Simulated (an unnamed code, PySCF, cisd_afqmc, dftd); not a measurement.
Species: AlF$_{3}$, charge 0, singlet. AlF3 (SMILES [F][Al]([F])[F]).
B3LYP-D3(BJ)/def2-TZVP minimum from the unnamed code:
```
Al
F 1 1.6342
F 1 1.6342 2 120.00
F 1 1.6342 2 120.00 3 -180.00
```
Charge 0, spin multiplicity 1.

Quantity: enthalpy of formation at 298 K (by atomisation, with ideal-gas terms from PySCF's Hessian at B3LYP-D3(BJ)/def2-TZVP and the atoms' measured values of the G2/97 table; no spin-orbit terms), in kcal/mol. Radicals and triplets start from unrestricted determinants; spin-orbit coupling is neglected. Cores are frozen in correlated methods. Rows without X2C or -DK are non-relativistic. AFQMC/CISD: phaseless, guided by CISD from CCSD amplitudes; bars are statistical, one sigma. Outlying blocks are dropped, and bars are widened where a walk drifts. Over all cases where full CI ran beside it in this data, AFQMC minus full CI had a median of +0.1 mEh and passed +0.4 mEh in a tenth of the cases. CBS(X,Y): correlation extrapolated as X^-3, Hartree-Fock from the larger set (Q,5: extrapolated as (X+1)exp(-9√X)). A bracket is a step between two methods taken in the basis named. Functionals run without relativity, which enters their misses. Double hybrids freeze cores in their MP2 part. '+ core + X2C': CCSD(T) terms for core correlation (cc-pwCVTZ, 1s frozen past Ne) and scalar relativity (cc-pVTZ-DK). Where a partner has so few electrons that a lower coupled-cluster level is exact, that level stands in.

Measured: -289.0 kcal/mol, -1209.2 kJ/mol (G2/97 table in ASE (Curtiss et al.)); atomic spin-orbit terms, which the calculations lack, would raise the computed values.

```csv
level,program,enthalpy of formation at 298 K (kcal/mol),error against that value
"HF/CBS(cc-pV(Q+d)Z,cc-pV(5+d)Z)",unnamed code,-184.7,104.3
r2SCAN/def2-TZVPD,unnamed code,-286.2,2.8
PBE0/def2-TZVPD,unnamed code,-273.1,15.9
CAM-B3LYP/def2-TZVPD,unnamed code,-284.7,4.3
B2PLYP-D3(BJ)/def2-TZVPD,unnamed code + dftd3,-283.9,5.1
B2GP-PLYP-D4/def2-TZVPD,unnamed code + dftd4,-284.4,4.6
MP2/cc-pV(D+d)Z,unnamed code,-267.3,21.7
MP2/cc-pV(T+d)Z,unnamed code,-302.3,-13.3
CCSD/cc-pV(T+d)Z,unnamed code,-268.7,20.3
"CCSD(T)/CBS(cc-pV(T+d)Z,cc-pV(Q+d)Z)",unnamed code,-293.3,-4.3
"CCSD(T)/CBS(cc-pV(Q+d)Z,cc-pV(5+d)Z)",unnamed code,-293.7,-4.7
CCSDT(Q)/cc-pV(D+d)Z,unnamed code,-242.1,46.9
AFQMC/CISD/cc-pV(T+d)Z,cisd_afqmc,-276.5 ± 0.4,12.5
AFQMC/CISD/cc-pV(Q+d)Z,cisd_afqmc,-288.2 ± 0.3,0.8
"CCSD(T)/CBS(cc-pV(Q+d)Z,cc-pV(5+d)Z) + [AFQMC/CISD - CCSD(T)]/cc-pV(Q+d)Z + core + X2C",unnamed code + cisd_afqmc,-291.6 ± 0.3,-2.6
"CCSD(T)/CBS(cc-pV(Q+d)Z,cc-pV(5+d)Z) + [CCSDT(Q) - CCSD(T)]/cc-pV(D+d)Z + core + X2C",unnamed code,-292.2,-3.2
```

The two composite levels lie about 3 kcal/mol below the tabulated value, which was not checked at its source. The neglected atomic spin-orbit terms account for part of this, and the measured enthalpy of formation of the Al atom, which enters every row, is itself uncertain.
